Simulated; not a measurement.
Ge:
```
Ge
1.0
    0.00000     2.88084     2.88084
    2.88084     0.00000     2.88084
    2.88084     2.88084     0.00000
Ge
2
Direct
  0.00000   0.00000   0.00000
  0.25000   0.25000   0.25000
```

Relaxed with PBE. Special points in fractions of this cell's reciprocal vectors: Γ (0.000, 0.000, 0.000); X (0.500, 0.000, 0.500); U (0.625, 0.250, 0.625); K (0.375, 0.375, 0.750); L (0.500, 0.500, 0.500); W (0.500, 0.250, 0.750).

List the band energies nearest the Fermi level at these points for PBE in a plane-wave PAW code.

In eV from the Fermi level; about four levels below and three above (degenerate sets whole), none deeper than 8.9 eV; points with the same levels are listed once.

```
k                    below                above
-  -----------------------  -------------------
Γ                    -0.45       0.01 0.01 0.01
X  -8.68 -8.68 -2.88 -2.88  0.83 0.83 9.07 9.07
U        -8.11 -4.04 -2.46       1.20 3.98 6.89
L        -7.35 -1.31 -1.31       0.03 3.72 3.72
W  -8.60 -8.60 -3.64 -3.64  4.11 4.11 4.69 4.69
```

Space group Fd-3m (diamond). The cell was relaxed with PBE under the symmetry of its start. The measured gap is 0.79 eV (static lattice; measured zero-point renormalisation of 52 meV added back; as given in Anna Miglio, Véronique Brousseau-Couture, Emile Godbout et al., npj Computational Materials (2020), arXiv:2011.12765), which this level misses. The Fermi level of a semimetal is unsure by some 0.05 eV on such meshes. Scalar-relativistic: spin–orbit coupling is off unless named, which matters more the heavier the elements.

Potentials: the earlier of the program's two PAW sets.
